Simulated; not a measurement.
According to PBEsol (plane waves, PAW), ZnAu in the CsCl type structure (Pm-3m) relaxes to a = 3.129 Å. Against the elements it lies at -223 meV/atom, with no fitted shifts.

Electronic character: metallic (no gap). Gap from PBEsol with spin–orbit coupling: none (metallic).

An equation-of-state fit gives a bulk modulus of 143 GPa. The relaxed-ion elastic constants in GPa are C11 = 151, C12 = 139, C44 = 57.8. The elastic constants imply a Debye temperature near 181 K. The highest mode at Γ lies at 144 cm⁻¹.

Measured, for comparison: B₀ (GPa) 131 [temperature not stated; as given in Niraj K. Nepal, Santosh Adhikari, Bimal Neupane et al., Physical review. B. (2020), arXiv:2007.11150] against 143; ΔH_f (eV/atom) -0.23 [temperature not stated; as given in Niraj K. Nepal, Santosh Adhikari, Bimal Neupane et al., Physical review. B. (2020), arXiv:2007.11150] against -0.22. The calculation is for a static lattice.

The PBEsol relaxation kept the symmetry of its start; of distortions, only those at the zone centre were tested. As this level gives no gap, shear constants depend on the k-mesh and smearing (Fermi–Dirac, 0.1 eV here). As this level gives no gap, phonon frequencies hold no LO–TO term and depend on the k-mesh and smearing (Fermi–Dirac, 0.1 eV here). The references are the lowest solids computed at this level, not always the standard phases. Spin–orbit coupling is left out wherever it is not named.

Potentials: the later of the program's two PAW sets.
